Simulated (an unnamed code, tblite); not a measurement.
Band gap of zinc-blende CdS (metastable phase): levels of theory against measurement

Reference value: 2.48 eV (measured, 4 K, zero-point motion not removed, our sources range from 2.48 to 2.55; as tabulated in arXiv:1206.3780).

```json
[
 {"level (code)": "GFN1-xTB (tblite)", "value (eV)": "0.00", "cell (Å³/atom)": "27.24", "difference (eV)": "-2.48"},
 {"level (code)": "LDA (unnamed code)", "value (eV)": "0.88", "cell (Å³/atom)": "24.62", "difference (eV)": "-1.60"},
 {"level (code)": "PBE (unnamed code)", "value (eV)": "1.16", "cell (Å³/atom)": "24.62", "difference (eV)": "-1.32"},
 {"level (code)": "PBEsol-D3(BJ) (unnamed code)", "value (eV)": "1.07", "cell (Å³/atom)": "24.00", "difference (eV)": "-1.41"},
 {"level (code)": "r²SCAN-D4 (unnamed code)", "value (eV)": "1.57", "cell (Å³/atom)": "25.10", "difference (eV)": "-0.91"},
 {"level (code)": "B3LYP (VWN-RPA form) (unnamed code)", "value (eV)": "2.42", "cell (Å³/atom)": "24.62", "difference (eV)": "-0.06"},
 {"level (code)": "Hartree–Fock (unnamed code)", "value (eV)": "8.51", "cell (Å³/atom)": "24.62", "difference (eV)": "+6.03"}
]
```

Leaving aside GFN1-xTB (doubt noted below): Closest of the ranked levels: B3LYP (VWN-RPA form) (-0.06 eV). Among them Hartree–Fock (+6.03 eV) misses by most. Of the ranked levels only B3LYP (VWN-RPA form) lands within 0.3 eV.

Semilocal Kohn–Sham gaps run low as a rule, and all computed gaps are for a static lattice, while measured ones hold electron–phonon shifts unless said otherwise. Spin–orbit coupling is included only where a level's name says +SOC; with heavier elements it mostly lowers gaps and can invert bands. A gap of zero means that the bands touch or overlap; how far they overlap is not shown.  GFN1-xTB: the gap is read from a supercell at the zone centre, with Fermi filling at 1000 K, and its zero is at odds with the measured semiconductor. GFN1-xTB: the method was fitted mainly to molecules. Values are at the measured cell; GFN1-xTB at the level's own relaxed cell; PBEsol-D3(BJ) at the level's own equilibrium cell; r²SCAN-D4 at the level's own equilibrium cell. Cutoffs and k meshes differ between the levels. The unnamed code's density-functional and Hartree–Fock values are scalar-relativistic unless marked +SOC, with PAW data made under PBE.

Differences are worked out from the printed values.

The unnamed code is a quantum-chemistry and plane-wave program.
